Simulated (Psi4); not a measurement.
# HF/3-21G run of C4H5N ((Z)-2-Butenenitrile)

Aim: the energy change on altering one bond length of C4H5N ((Z)-2-Butenenitrile) at HF/3-21G, from 2 runs. 

The results are computed with Psi4 1.11.

2 further runs of the same task are left out: 2 set aside as unsound or not needed. Runs told in other sessions of the task aren't counted.

**What was measured.**

From NIST CCCBDB, for the gas: dipole moment 4.08 D.

The runs below are set against these values where they give the same quantity.

**1. The structure to begin with**

The species is C4H5N (10 atoms), meant as a singlet with charge 0. SMILES: `C/C=C\C#N`. The coordinates come from a PBE0-D4/def2-TZVP relaxation.

Bond lengths: C1–C2 1.482 Å, C2–C3 1.335 Å, C3–C4 1.422 Å, C4–N5 1.153 Å, C1–H6 1.090 Å, C1–H7 1.094 Å, C1–H8 1.094 Å, C2–H9 1.087 Å, C3–H10 1.084 Å. Some angles: C1–C2–C3 125.9°, C2–C3–C4 122.8°, C3–C4–N5 179.4°, C1–C2–H9 117.0°, C3–C2–H9 117.1°, C2–C1–H6 112.1°, C2–C1–H7 110.3°, C2–C1–H8 110.3°, C2–C3–H10 121.1°, C4–C3–H10 116.1°.

**2. A single-point energy at HF/3-21G**

job.dat

```
memory 2200 mb

molecule {
  0 1
  C
  C 1 r2
  C 2 r3 1 a3
  C 3 r4 2 a4 1 d4
  N 4 r5 2 a5 3 d5
  H 1 r6 2 a6 3 d6
  H 1 r7 6 a7 2 d7
  H 1 r8 6 a8 7 d8
  H 2 r9 3 a9 4 d9
  H 3 r10 2 a10 9 d10

  r2 = 1.482328
  r3 = 1.334918
  a3 = 125.92165
  r4 = 1.421792
  a4 = 122.78213
  d4 = 0.00115
  r5 = 1.152641
  a5 = 153.01274
  d5 = 179.9997
  r6 = 1.09025
  a6 = 112.09218
  d6 = -0.03237
  r7 = 1.094379
  a7 = 108.75179
  d7 = -122.20939
  r8 = 1.094379
  a8 = 108.75359
  d8 = -115.57662
  r9 = 1.086628
  a9 = 117.07926
  d9 = 179.9989
  r10 = 1.083915
  a10 = 121.09438
  d10 = -0.00034
  symmetry c1
}

set reference rhf
set puream true
set e_convergence 1e-09
set d_convergence 1e-08
set scf_type pk

energy_value, wavefunction = energy('hf/3-21G', return_wfn=True)
oeprop(wavefunction, 'QUADRUPOLE', 'LOWDIN_CHARGES', 'MAYER_INDICES', title='HF')
```

Launch:

```sh
psi4 job.dat job.out -n 1
```

job.out:

```text
[...]
  Running in c1 symmetry.
[...]
  Nuclear repulsion =  142.540547275758456
[...]
  Multiplicity = 1
[...]
  Nalpha       = 18
  Nbeta        = 18
[...]
    Number of basis functions: 55
[...]
   @RHF iter   1:  -207.55140215333341   -1.04924e+00   7.11151e-03 DIIS/ADIIS
[...]
   @RHF iter  14:  -207.64453986947257   -4.54747e-13   2.98918e-09 DIIS
[...]
    Orbital Energies [Eh]
    ---------------------
    Doubly Occupied:
       1A    -15.502140     2A    -11.226700     3A    -11.220729
       4A    -11.220170     5A    -11.186650     6A     -1.242128
       7A     -1.118607     8A     -0.986345     9A     -0.842189
      10A     -0.699669    11A     -0.668771    12A     -0.595123
      13A     -0.561256    14A     -0.551954    15A     -0.530747
      16A     -0.511116    17A     -0.463854    18A     -0.375122
[...]
  @RHF Final Energy:  -207.64453986947257
   => Energetics <=
    Nuclear Repulsion Energy =            142.5405472757584562
    One-Electron Energy =                -561.3636292267099179
    Two-Electron Energy =                 211.1785420814788949
    Total Energy =                       -207.6445398694725668
[...]
 Multipole Moments:
 ------------------------------------------------------------------------------------
     Multipole            Electronic (a.u.)      Nuclear  (a.u.)        Total (a.u.)
 ------------------------------------------------------------------------------------
 L = 1.  Multiply by 2.5417464519 to convert [e a0] to [Debye]
 Dipole X            :          0.0001194           -0.0001943           -0.0000749
 Dipole Y            :         -4.6918850            6.3737726            1.6818876
 Dipole Z            :          2.5135173           -2.3263557            0.1871616
 Magnitude           :                                                    1.6922693
 L = 2.  Multiply by 1.3450342976 to convert [e a0^2] to [Debye ang]
 Quadrupole XX       :        -29.0063717            5.4905097          -23.5158620
 Quadrupole XY       :          0.0035369           -0.0036389           -0.0001021
[...]
```

Run time: 1.3 s. Hardware: 1 thread of AMD EPYC 9R45 (Zen 5), shared host; peak memory 0.21 GiB.

**3. The distorted shape**

input.inp

```
memory 2200 mb

molecule mol {
  0 1
  C
  C 1 1.482328
  C 2 1.334918 1 125.92165
  C 3 2.1327 2 122.78212 1 0.00116
  N 4 1.152641 2 159.18027 3 179.99961
  H 1 1.09025 2 112.09218 3 -0.03237
  H 1 1.094379 6 108.75179 2 -122.20939
  H 1 1.094379 6 108.75359 7 -115.57662
  H 2 1.086628 3 117.07926 4 179.9989
  H 3 1.083915 2 121.09438 9 -0.00034
  units angstrom
  symmetry c1
}

set puream true
set e_convergence 1e-09
set d_convergence 1e-08
set scf_type pk

E, wfn = energy("hf/3-21G", return_wfn=True)
print_variables()
```

Launch:

```sh
psi4 -n 1 input.inp input.out
```

input.out:

```text
[...]
  Running in c1 symmetry.
[...]
  Nuclear repulsion =  130.496294969185243
[...]
  Multiplicity = 1
[...]
  Nalpha       = 18
  Nbeta        = 18
[...]
    Number of basis functions: 55
[...]
   @RHF iter   1:  -207.41391077715889   -1.56737e+00   7.86937e-03 DIIS/ADIIS
[...]
   @RHF iter  15:  -207.52168688012583   -1.98952e-13   2.08884e-09 DIIS
[...]
    Orbital Energies [Eh]
    ---------------------
    Doubly Occupied:
       1A    -15.478757     2A    -11.301297     3A    -11.246635
       4A    -11.217852     5A    -11.196116     6A     -1.217586
       7A     -1.121555     8A     -0.977616     9A     -0.781832
      10A     -0.701973    11A     -0.605654    12A     -0.601944
      13A     -0.566337    14A     -0.557481    15A     -0.477013
      16A     -0.457279    17A     -0.450436    18A     -0.415495
[...]
  @RHF Final Energy:  -207.52168688012583
   => Energetics <=
    Nuclear Repulsion Energy =            130.4962949691852430
    One-Electron Energy =                -537.2902472562708454
    Two-Electron Energy =                 199.2722654069598036
    Total Energy =                       -207.5216868801258272
[...]
 Multipole Moments:
 ------------------------------------------------------------------------------------
     Multipole            Electronic (a.u.)      Nuclear  (a.u.)        Total (a.u.)
 ------------------------------------------------------------------------------------
 L = 1.  Multiply by 2.5417464519 to convert [e a0] to [Debye]
 Dipole X            :          0.0001263           -0.0002171           -0.0000908
 Dipole Y            :         -5.1198764            7.5791542            2.4592779
 Dipole Z            :          2.2886424           -1.8564877            0.4321547
 Magnitude           :                                                    2.4969592
[...]
```

Wall time 1.1 s (1 thread of AMD EPYC 9R45 (Zen 5), shared host); peak memory 0.21 GiB.

**4. Results**

Level: HF/3-21G.

```
                                                         quantity          value
                                        first shape: total energy  -207.64454 Eh
                                       first shape: dipole moment         4.30 D
                                         first shape: HOMO energy      -10.21 eV
                                         first shape: LUMO energy        3.01 eV
                                       first shape: HOMO–LUMO gap       13.22 eV
                                    distorted shape: total energy  -207.52169 Eh
                                   distorted shape: dipole moment         6.35 D
                                     distorted shape: HOMO energy      -11.31 eV
                                     distorted shape: LUMO energy        2.32 eV
                                   distorted shape: HOMO–LUMO gap       13.63 eV
energy change with the C3–C4 bond stretched from 1.422 to 2.133 Å       3.343 eV
```

**Reading.** With the C3–C4 bond stretched from 1.422 to 2.133 Å the energy rises by 3.34 eV (77 kcal/mol). The first shape isn't relaxed at this level, so the change isn't measured from a minimum. Experiment gives 4.08 D for the dipole moment (NIST CCCBDB), so the computed value is 0.22 D (5 %) too high.
